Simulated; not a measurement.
For A-type hexagonal La₂O₃, PBEsol (PAW) gives:

| Property | Result |
|---|---|
| lattice parameter a | 3.906 Å |
| c axis length | 6.040 Å |
| band gap at the measured cell (atoms relaxed with PBEsol) | 3.75 eV |
| enthalpy of formation | -3.464 eV/atom |

Question: What does HSE06 (PAW) give for the same quantities?

Answer: 
- lattice constant a: 3.919 Å (grows by 0.3 %)
- lattice parameter c: 6.138 Å (rises by 1.6 %)
- band gap at the measured cell (atoms relaxed with PBEsol): 5.26 eV (grows by 1.51 eV)
- formation enthalpy: -3.513 eV/atom (moves by -0.049 eV/atom)

For comparison: lattice constant a 3.934 Å (measured, 300 K, no zero-point or thermal correction, our sources range from 3.934 to 3.940; as tabulated in Santana et al. (2016), arXiv:1608.06321); lattice parameter c 6.13 Å (measured, temperature not stated, not corrected to a static lattice; as tabulated in Rustad et al. (2011), arXiv:1107.4261); formation enthalpy -3.72 eV/atom (measured, 298 K, no zero-point or thermal correction; as tabulated in Zhang et al. (2018), doi:10.1038/s41524-018-0065-z).

Changes are worked out from the printed values.

Unless a cell is named, each level is at its own relaxed cell (PBEsol 15.96, HSE06 16.33 Å³/atom).

Levels without +SOC have no spin–orbit coupling; where heavier elements are present it shifts gaps, mostly down, and can invert bands. Density-functional gaps are differences of (generalised) Kohn–Sham levels.

Caveats: the HSE06 formation enthalpy rests on a single-point run of dhcp La metal, and exact exchange on metals is sensitive to the k mesh; La₂O₃ itself is an insulator, so this doesn't touch its gap. The program's density-functional and Hartree–Fock values are scalar-relativistic unless marked +SOC, with PAW data made under PBE.
